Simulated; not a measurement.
**BPHO+ (singlet): correlated methods under varied settings**

Aim: run BPHO+ (singlet) at one geometry under a spread of methods and options, and see what each costs and gives.

The runs use an electronic-structure code, Gaussian basis; the settings change from run to run.

25 further runs of the same task are left out: 9 that didn't finish, 16 set aside as unsound or not needed.

## Step 1: The system

The geometry is a PBE0/def2-TZVP stationary point (not a proven minimum) of the parent state, kept for this charge and spin.

4 atoms, charge 1, spin multiplicity 1.

Atoms are counted from 1 here; the program's logs count them from 0.

Bond lengths: O1–B2 1.313 Å, O1–H4 0.963 Å, B2–P3 1.737 Å. Angles: B2–O1–H4 117.1°, O1–B2–P3 177.9°.

## Step 2: CCSD on UHF/cc-pVDZ

File in.yaml:

```yaml
crystal:
  periodic: [false, false, false]
  atoms:
    - {symbol: O, position_ang: [0.000010, -0.253523, 0.967945]}
    - {symbol: B, position_ang: [-0.000021, -0.179739, -0.342663]}
    - {symbol: P, position_ang: [0.000006, -0.144524, -2.078829]}
    - {symbol: H, position_ang: [0.000006, 0.577785, 1.453547]}
basis:
  gaussian: {orbitals: cc-pVDZ}
total_charge: 1
magnetization: {spin_polarized: true, initial_magnetization: 0}
correlation: {method: ccsd, electrons: valence}
output: {forces: true}
```

Launch:

```bash
dft run in.yaml --threads 1 --pin off --events-out ev --progress --plain --max-ram 2393MiB
```

Output, shortened:

```text
Functional definition: HF
  name "HF"
  cite "Fock, Z. Phys. 61, 126 (1930) doi:10.1007/BF01340294"
  parent pbe
[...]
496 factors; integrals over basis functions are off by at most 1.2e-3 eV
[...]
mean field -11988.92676206 eV, -440.5849321193 hartree, gradient 2.3e-10 eV, S^2 1.018683; 14 other end points of the search recorded, 0 dependent functions left out
determinant -11988.92676206 eV, -440.5849321193 hartree, with singles and doubles -11998.36727476 eV, -440.9318645621 hartree
determinant -11988.92636080 eV, -440.5849173731 hartree, with singles and doubles -11998.37513428 eV, -440.9321533940 hartree
determinant -11987.81366576 eV, -440.5440265849 hartree, with singles and doubles -11997.81876538 eV, -440.9117072142 hartree
determinant -11987.49568234 eV, -440.5323409097 hartree, with singles and doubles -11997.39306288 eV, -440.8960629357 hartree
determinant -11985.78858199 eV, -440.4696061288 hartree, with singles and doubles -11995.53600735 eV, -440.8278174039 hartree
determinant -11985.61857334 eV, -440.4633584261 hartree, with singles and doubles -11995.28496358 eV, -440.8185917154 hartree
determinant -11988.92676206 eV, -440.5849321193 hartree, with singles and doubles -11998.39157685 eV, -440.9327576474 hartree
determinant -11988.92636080 eV, -440.5849173731 hartree, with singles and doubles -11998.39819127 eV, -440.9330007228 hartree
7 core orbitals not correlated: weight in the atoms' cores, before any rotation towards them, 1.000 or more for the frozen orbitals, at most 0.000 for the correlated occupied ones
reference -11988.92676206 eV, -440.5849321193 hartree; 7, 7 occupied and 37, 37 virtual orbitals, 496 factors
second order -8.63674677 eV of doubles, -0.00000000 eV of singles
cycle   1  -9.46481005 eV  change    4.7e-6 eV  update   3.7e-6
[...]
cycle  13  -9.46480763 eV  change  -2.7e-10 eV  update  8.5e-10
WARN: the results are in doubt because among natural orbitals full CI differs from the method by +0.888 eV
[...]
Total energy: -11998.39156969 eV, -440.9327573842 hartree
Atom 0 at     0.000010    -0.253523     0.967945 Å, force    -0.000098    -0.270515    -2.436025 eV/Å
Atom 1 at    -0.000021    -0.179739    -0.342663 Å, force     0.000082    -0.298081     5.520640 eV/Å
Atom 2 at     0.000006    -0.144524    -2.078829 Å, force     0.000017     0.031562    -3.754935 eV/Å
Atom 3 at     0.000006     0.577785     1.453547 Å, force    -0.000001     0.537034     0.670320 eV/Å
Dipole moment:    -0.000014     0.319662     0.199545 e Å
In doubt: among natural orbitals full CI differs from the method by +0.888 eV
```

Wall time 22 s (1 thread of Arm Neoverse V1, shared host).

From the report: ⟨S²⟩ of the determinant 1.019 (pure singlet: 0.00); correlation -9.4648 eV; T1 0.021; largest double amplitude 0.17. The determinant is far from a pure spin state, so its energy mixes those of several spin states (harmless only where they are near-degenerate, as at dissociation). Mind the lines of doubt at the end of the log.

## Step 3: CCSDT(Q)/B on UHF/STO-3G

in.yaml, as its differences from that of step 2:

```diff
@@ -8,6 +8,8 @@
 basis:
-  gaussian: {orbitals: cc-pVDZ}
+  gaussian: {orbitals: STO-3G, point_charges: [{charge: 1.00, position_ang: [3.840, 0.255, -0.144]}]}
 total_charge: 1
 magnetization: {spin_polarized: true, initial_magnetization: 0}
-correlation: {method: ccsd, electrons: valence}
+correlation: {method: ccsdt_q_b, electrons: outside_noble_gas}
+accuracy: high
+scf: {lower_state_search: full}
 output: {forces: true}
```

The command is unchanged.

Output, shortened:

```text
Functional definition: HF
  name "HF"
  cite "Fock, Z. Phys. 61, 126 (1930) doi:10.1007/BF01340294"
  parent pbe
[...]
345 factors; integrals over basis functions are off by at most 3.6e-8 eV
[...]
mean field -11846.86380235 eV, -435.3642146437 hartree, gradient 2.8e-8 eV, S^2 1.004604; 16 other end points of the search recorded, 0 dependent functions left out
determinant -11846.86380235 eV, -435.3642146437 hartree, with singles and doubles -11850.56556528 eV, -435.5002519223 hartree
determinant -11845.86686424 eV, -435.3275778439 hartree, with singles and doubles -11850.14871637 eV, -435.4849330073 hartree
determinant -11845.53910586 eV, -435.3155329456 hartree, with singles and doubles -11849.45185609 eV, -435.4593238644 hartree
determinant -11843.40538522 eV, -435.2371201582 hartree, with singles and doubles -11847.73731691 eV, -435.3963157118 hartree
[...]
reference -11846.86380235 eV, -435.3642146437 hartree; 7, 7 occupied and 6, 6 virtual orbitals, 345 factors
second order -3.05175831 eV of doubles, -0.00000000 eV of singles
cycle   1  -3.24651471 eV  change   -1.9e-1 eV  update   1.3e-1
[...]
cycle  61  -4.30243680 eV  change  -1.7e-10 eV  update  9.3e-10
perturbative correction -0.04235572 eV, -0.0015565441 hartree
WARN: the results are in doubt because among natural orbitals full CI differs from the method by +0.940 eV
[...]
Total energy: -11851.20859487 eV, -435.5238828238 hartree
Atom 0 at     0.000010    -0.253523     0.967945 Å, force     0.173244    -2.431639    -3.652503 eV/Å
Atom 1 at    -0.000021    -0.179739    -0.342663 Å, force    -0.413451    -0.326966     4.306835 eV/Å
Atom 2 at     0.000006    -0.144524    -2.078829 Å, force    -0.237391    -0.072197    -3.092089 eV/Å
Atom 3 at     0.000006     0.577785     1.453547 Å, force    -0.299869     2.807444     2.371308 eV/Å
Dipole moment:    -0.070031     0.294300     0.315766 e Å
In doubt: among natural orbitals full CI differs from the method by +0.940 eV
```

It took 17 s on 1 thread of Arm Neoverse V1, shared host; peak memory 0.29 GiB.

From the report: ⟨S²⟩ of the determinant 1.005 (pure singlet: 0.00); correlation -4.3448 eV; T1 0.024; largest double amplitude 0.84. The determinant is far from a pure spin state, so its energy mixes those of several spin states (harmless only where they are near-degenerate, as at dissociation). The program marks this result as in doubt; its last lines say why.

## Step 4: BCCD(T) on UHF/cc-pVDZ

File in.yaml:

```yaml
crystal:
  periodic: [false, false, false]
  atoms:
    - {symbol: O, position_ang: [0.000010, -0.253523, 0.967945]}
    - {symbol: B, position_ang: [-0.000021, -0.179739, -0.342663]}
    - {symbol: P, position_ang: [0.000006, -0.144524, -2.078829]}
    - {symbol: H, position_ang: [0.000006, 0.577785, 1.453547]}
basis:
  gaussian: {orbitals: cc-pVDZ, fitting: {mean_field: def2-universal-jkfit}}
total_charge: 1
magnetization: {spin_polarized: true, initial_magnetization: 0}
correlation: {method: bccd_t, electrons: valence}
output: {forces: true}
```

Same command.

Output, shortened:

```text
Functional definition: HF
  name "HF"
  cite "Fock, Z. Phys. 61, 126 (1930) doi:10.1007/BF01340294"
  parent pbe
[...]
298 factors; integrals over basis functions are off by at most 1.9e-1 eV
[...]
mean field -11988.92535839 eV, -440.5848805352 hartree, gradient 2.4e-10 eV, S^2 1.018680; 14 other end points of the search recorded, 0 dependent functions left out
determinant -11988.92535839 eV, -440.5848805352 hartree, with singles and doubles -11998.36741005 eV, -440.9318695337 hartree
determinant -11988.92495611 eV, -440.5848657517 hartree, with singles and doubles -11998.37527111 eV, -440.9321584225 hartree
determinant -11987.81274565 eV, -440.5439927713 hartree, with singles and doubles -11997.81904931 eV, -440.9117176482 hartree
determinant -11987.49466834 eV, -440.5323036460 hartree, with singles and doubles -11997.39328675 eV, -440.8960711627 hartree
[...]
reference -11988.92495611 eV, -440.5848657517 hartree; 7, 7 occupied and 37, 37 virtual orbitals, 298 factors
second order -8.64231751 eV of doubles, -0.00000000 eV of singles
cycle   1  -9.43909570 eV  change    3.4e-2 eV  update   1.6e-2
[...]
cycle  16  -9.44348839 eV  change   -1.2e-6 eV  update   9.8e-7
perturbative correction -0.39383873 eV, -0.0144733062 hartree
WARN: the results are in doubt because among natural orbitals full CI differs from the method by +0.934 eV
[...]
Total energy: -11998.76228322 eV, -440.9463808551 hartree
Atom 0 at     0.000010    -0.253523     0.967945 Å, force    -0.000089    -0.376744    -2.283870 eV/Å
Atom 1 at    -0.000021    -0.179739    -0.342663 Å, force     0.000073    -0.276527     5.381183 eV/Å
Atom 2 at     0.000006    -0.144524    -2.078829 Å, force     0.000019     0.029286    -3.812739 eV/Å
Atom 3 at     0.000006     0.577785     1.453547 Å, force    -0.000003     0.623985     0.715425 eV/Å
Dipole moment:    -0.000013     0.316889     0.219512 e Å
In doubt: among natural orbitals full CI differs from the method by +0.934 eV
```

Run time: 18 s. Hardware: 1 thread of Arm Neoverse V1, shared host.

From the report: ⟨S²⟩ of the determinant 1.014 (pure singlet: 0.00); correlation -9.8373 eV; largest double amplitude 0.17. The determinant is far from a pure spin state, so its energy mixes those of several spin states (harmless only where they are near-degenerate, as at dissociation). The program marks this result as in doubt; its last lines say why.

## Step 5: MP2 on UHF/cc-pVDZ

in.yaml, as its differences from that of step 4:

```diff
@@ -8,6 +8,5 @@
 basis:
-  gaussian: {orbitals: cc-pVDZ, fitting: {mean_field: def2-universal-jkfit}}
+  gaussian: {orbitals: cc-pVDZ}
 total_charge: 1
 magnetization: {spin_polarized: true, initial_magnetization: 0}
-correlation: {method: bccd_t, electrons: valence}
-output: {forces: true}
+correlation: {method: mp2, electrons: outside_noble_gas}
```

Launched as before.

Output, shortened:

```text
Functional definition: HF
  name "HF"
  cite "Fock, Z. Phys. 61, 126 (1930) doi:10.1007/BF01340294"
  parent pbe
[...]
496 factors; integrals over basis functions are off by at most 1.2e-3 eV
[...]
mean field -11988.92676206 eV, -440.5849321193 hartree, gradient 2.3e-10 eV, S^2 1.018683; 12 other end points of the search recorded, 0 dependent functions left out
7 core orbitals not correlated: weight in the atoms' cores, before any rotation towards them, 1.000 or more for the frozen orbitals, at most 0.000 for the correlated occupied ones
reference -11988.92676206 eV, -440.5849321193 hartree; 7, 7 occupied and 37, 37 virtual orbitals, 496 factors
second order -8.63674677 eV of doubles, -0.00000000 eV of singles
Total energy: -11997.56350883 eV, -440.9023267089 hartree
```

It took 4 s on 1 thread of Arm Neoverse V1, shared host.

From the report: ⟨S²⟩ of the determinant 1.019 (pure singlet: 0.00). The determinant is far from a pure spin state, so its energy mixes those of several spin states (harmless only where they are near-degenerate, as at dissociation).

## Step 6: HF/def2-SVPD

in.yaml, as its differences from that of step 5:

```diff
@@ -8,5 +8,6 @@
 basis:
-  gaussian: {orbitals: cc-pVDZ}
+  gaussian: {orbitals: def2-SVPD}
 total_charge: 1
-magnetization: {spin_polarized: true, initial_magnetization: 0}
-correlation: {method: mp2, electrons: outside_noble_gas}
+magnetization: {spin_polarized: false}
+hamiltonian: {xc: hf}
+output: {orbitals: {seedname: orbitals}}
```

Same command.

Output:

```text
Functional definition: HF
  name "HF"
  cite "Fock, Z. Phys. 61, 126 (1930) doi:10.1007/BF01340294"
  parent pbe
  exchange = exact_x
  correlation = 0
744 factors; their error is unknown
mean field evaluation 1: about -11975.8279 eV, gradient 5.6e1 eV
mean field evaluation 2: about -11978.7523 eV, gradient 4.4e1 eV
mean field evaluation 4: about -11982.2533 eV, gradient 1.0e0 eV
mean field evaluation 8: about -11982.6924 eV, gradient 4.6e-1 eV
mean field evaluation 16: about -11982.6928 eV, gradient 1.0e-4 eV
mean field evaluation 32: about -11982.3988 eV, gradient 3.8e-1 eV
mean field evaluation 64: about -11982.4170 eV, gradient 4.6e-1 eV
mean field -11982.69284750 eV, -440.3558399846 hartree, gradient 8.7e-6 eV, S^2 0.000000; 3 other end points of the search recorded, 0 dependent functions left out
reference -11982.69284750 eV, -440.3558399846 hartree; 14, 14 occupied and 61, 61 virtual orbitals, 744 factors
Total energy: -11982.69284750 eV, -440.3558399846 hartree
```

Wall time 1.1 s (1 thread of Arm Neoverse V1, shared host).

## Step 7: CISDT/STO-3G

in.yaml, as its differences from that of step 6:

```diff
@@ -8,6 +8,5 @@
 basis:
-  gaussian: {orbitals: def2-SVPD}
+  gaussian: {orbitals: STO-3G}
 total_charge: 1
-magnetization: {spin_polarized: false}
-hamiltonian: {xc: hf}
-output: {orbitals: {seedname: orbitals}}
+correlation: {active_space: {ras: {orbitals: [14, 0, 6], electrons: 28, max_holes: 3, max_particles: 3}, fixed_orbitals: true}}
+accuracy: high
```

Same command.

Output:

```text
Functional definition: HF
  name "HF"
  cite "Fock, Z. Phys. 61, 126 (1930) doi:10.1007/BF01340294"
  parent pbe
  exchange = exact_x
  correlation = 0
345 factors; integrals over basis functions are off by at most 3.6e-8 eV
mean field evaluation 1: about -11846.2512 eV, gradient 3.0e1 eV
mean field evaluation 2: about -11846.2861 eV, gradient 3.0e1 eV
mean field evaluation 4: about -11849.4567 eV, gradient 1.9e0 eV
mean field evaluation 8: about -11849.4718 eV, gradient 6.1e-2 eV
mean field evaluation 16: about -11849.4303 eV, gradient 7.8e-1 eV
mean field evaluation 32: about -11849.4718 eV, gradient 5.2e-2 eV
mean field -11849.47184242 eV, -435.4600583484 hartree, gradient 1.1e-8 eV, S^2 0.000000; 5 other end points of the search recorded, 0 dependent functions left out
reference -11849.47184242 eV, -435.4600583484 hartree; 14, 14 occupied and 6, 6 virtual orbitals, 345 factors
state -11853.63070703 eV, -435.6128938038 hartree
Total energy: -11853.63070703 eV, -435.6128938038 hartree
```

It took 3 s on 1 thread of Arm Neoverse V1, shared host.

From the report: 253,835 determinants.

## Step 8: MP2 on UHF/cc-pVDZ

in.yaml, as its differences from that of step 7:

```diff
@@ -8,5 +8,6 @@
 basis:
-  gaussian: {orbitals: STO-3G}
+  gaussian: {orbitals: cc-pVDZ}
 total_charge: 1
-correlation: {active_space: {ras: {orbitals: [14, 0, 6], electrons: 28, max_holes: 3, max_particles: 3}, fixed_orbitals: true}}
-accuracy: high
+magnetization: {spin_polarized: true, initial_magnetization: 0}
+correlation: {method: mp2, electrons: outside_noble_gas}
+scf: {lower_state_search: full}
```

Launched as before.

Output, shortened:

```text
Functional definition: HF
  name "HF"
  cite "Fock, Z. Phys. 61, 126 (1930) doi:10.1007/BF01340294"
  parent pbe
[...]
496 factors; integrals over basis functions are off by at most 1.2e-3 eV
[...]
mean field -11988.92676206 eV, -440.5849321193 hartree, gradient 2.3e-10 eV, S^2 1.018683; 15 other end points of the search recorded, 0 dependent functions left out
7 core orbitals not correlated: weight in the atoms' cores, before any rotation towards them, 1.000 or more for the frozen orbitals, at most 0.000 for the correlated occupied ones
reference -11988.92676206 eV, -440.5849321193 hartree; 7, 7 occupied and 37, 37 virtual orbitals, 496 factors
second order -8.63674677 eV of doubles, -0.00000000 eV of singles
Total energy: -11997.56350883 eV, -440.9023267089 hartree
```

It took 4.8 s on 1 thread of Arm Neoverse V1, shared host.

From the report: ⟨S²⟩ of the determinant 1.019 (pure singlet: 0.00). The determinant is far from a pure spin state, so its energy mixes those of several spin states (harmless only where they are near-degenerate, as at dissociation).

## Step 9: HF/cc-pVDZ

File in.yaml:

```yaml
crystal:
  periodic: [false, false, false]
  atoms:
    - {symbol: O, position_ang: [0.000010, -0.253523, 0.967945]}
    - {symbol: B, position_ang: [-0.000021, -0.179739, -0.342663]}
    - {symbol: P, position_ang: [0.000006, -0.144524, -2.078829]}
    - {symbol: H, position_ang: [0.000006, 0.577785, 1.453547]}
basis:
  gaussian: {orbitals: cc-pVDZ, fitting: {mean_field: def2-universal-jkfit}}
total_charge: 1
magnetization: {spin_polarized: false}
hamiltonian: {xc: hf}
output: {orbitals: {seedname: orbitals}}
```

Launched as before.

Output:

```text
Functional definition: HF
  name "HF"
  cite "Fock, Z. Phys. 61, 126 (1930) doi:10.1007/BF01340294"
  parent pbe
  exchange = exact_x
  correlation = 0
298 factors; integrals over basis functions are off by at most 1.9e-1 eV
mean field evaluation 1: about -11981.9486 eV, gradient 5.4e1 eV
mean field evaluation 2: about -11984.7155 eV, gradient 4.1e1 eV
mean field evaluation 4: about -11987.8084 eV, gradient 9.5e-1 eV
mean field evaluation 8: about -11987.6339 eV, gradient 2.6e0 eV
mean field evaluation 16: about -11987.7191 eV, gradient 3.2e-1 eV
mean field evaluation 32: about -11987.4695 eV, gradient 2.0e0 eV
mean field -11987.81274565 eV, -440.5439927713 hartree, gradient 1.3e-5 eV, S^2 0.000000; 2 other end points of the search recorded, 0 dependent functions left out
reference -11987.81274565 eV, -440.5439927713 hartree; 14, 14 occupied and 37, 37 virtual orbitals, 298 factors
Total energy: -11987.81274565 eV, -440.5439927713 hartree
```

Wall time 0.33 s (1 thread of Arm Neoverse V1, shared host).

## Step 10: BCCD on UHF/cc-pVDZ

in.yaml, as its differences from that of step 9:

```diff
@@ -8,6 +8,5 @@
 basis:
-  gaussian: {orbitals: cc-pVDZ, fitting: {mean_field: def2-universal-jkfit}}
+  gaussian: {orbitals: cc-pVDZ}
 total_charge: 1
-magnetization: {spin_polarized: false}
-hamiltonian: {xc: hf}
-output: {orbitals: {seedname: orbitals}}
+magnetization: {spin_polarized: true, initial_magnetization: 0}
+correlation: {method: bccd, electrons: outside_noble_gas, diis_vectors: 12}
```

Launched as before.

Output, shortened:

```text
Functional definition: HF
  name "HF"
  cite "Fock, Z. Phys. 61, 126 (1930) doi:10.1007/BF01340294"
  parent pbe
[...]
496 factors; integrals over basis functions are off by at most 1.2e-3 eV
[...]
mean field -11988.92676206 eV, -440.5849321193 hartree, gradient 2.3e-10 eV, S^2 1.018683; 14 other end points of the search recorded, 0 dependent functions left out
determinant -11988.92676206 eV, -440.5849321193 hartree, with singles and doubles -11998.36727476 eV, -440.9318645621 hartree
determinant -11988.92636080 eV, -440.5849173731 hartree, with singles and doubles -11998.37513428 eV, -440.9321533940 hartree
determinant -11987.81366576 eV, -440.5440265849 hartree, with singles and doubles -11997.81876538 eV, -440.9117072142 hartree
determinant -11987.49568234 eV, -440.5323409097 hartree, with singles and doubles -11997.39306288 eV, -440.8960629357 hartree
determinant -11985.78858199 eV, -440.4696061288 hartree, with singles and doubles -11995.53600735 eV, -440.8278174039 hartree
determinant -11985.61857334 eV, -440.4633584261 hartree, with singles and doubles -11995.28496358 eV, -440.8185917154 hartree
determinant -11988.92676206 eV, -440.5849321193 hartree, with singles and doubles -11998.39157685 eV, -440.9327576474 hartree
determinant -11988.92636080 eV, -440.5849173731 hartree, with singles and doubles -11998.39819127 eV, -440.9330007228 hartree
7 core orbitals not correlated: weight in the atoms' cores, before any rotation towards them, 1.000 or more for the frozen orbitals, at most 0.000 for the correlated occupied ones
reference -11988.92676206 eV, -440.5849321193 hartree; 7, 7 occupied and 37, 37 virtual orbitals, 496 factors
second order -8.63674677 eV of doubles, -0.00000000 eV of singles
cycle   1  -9.43207970 eV  change    3.3e-2 eV  update   1.5e-2
[...]
cycle  11  -9.43596218 eV  change   -9.1e-6 eV  update   8.1e-6
WARN: the results are in doubt because among natural orbitals full CI differs from the method by +0.892 eV
Total energy: -11998.36272424 eV, -440.9316973334 hartree
In doubt: among natural orbitals full CI differs from the method by +0.892 eV
```

Wall time 14 s (1 thread of Arm Neoverse V1, shared host).

From the report: ⟨S²⟩ of the determinant 1.019 (pure singlet: 0.00); correlation -9.4360 eV; largest double amplitude 0.18. The determinant is far from a pure spin state, so its energy mixes those of several spin states (harmless only where they are near-degenerate, as at dissociation). The program marks this result as in doubt; its last lines say why.

## Step 11: All runs side by side

 † marks a result that the program doubts.

```csv
level,correlated,functions,energy (eV),time
CCSD on UHF/cc-pVDZ †,valence,51,-11998.3916,22 s
CCSDT(Q)/B on UHF/STO-3G (beside a point charge) †,outside noble gas,20,-11851.2086,17 s
BCCD(T) on UHF/cc-pVDZ †,valence,51,-11998.7623,18 s
MP2 on UHF/cc-pVDZ,outside noble gas,51,-11997.5635,4 s
HF/def2-SVPD,,75,-11982.6928,1.1 s
CISDT/STO-3G,all,20,-11853.6307,3 s
MP2 on UHF/cc-pVDZ,outside noble gas,51,-11997.5635,4.8 s
HF/cc-pVDZ,,51,-11987.8127,0.33 s
BCCD on UHF/cc-pVDZ †,outside noble gas,51,-11998.3627,14 s
```

## Step 12: Results

```
quantity                        value
    runs                            9
quickest           HF/cc-pVDZ, 0.33 s
 slowest  CCSD on UHF/cc-pVDZ †, 22 s
```

What this shows: Total energies in different bases, with other cores or another treatment of relativity can't be set against each other. CCSD on UHF/cc-pVDZ † took 65 times as long as HF/cc-pVDZ; the jobs differ in more than the method.
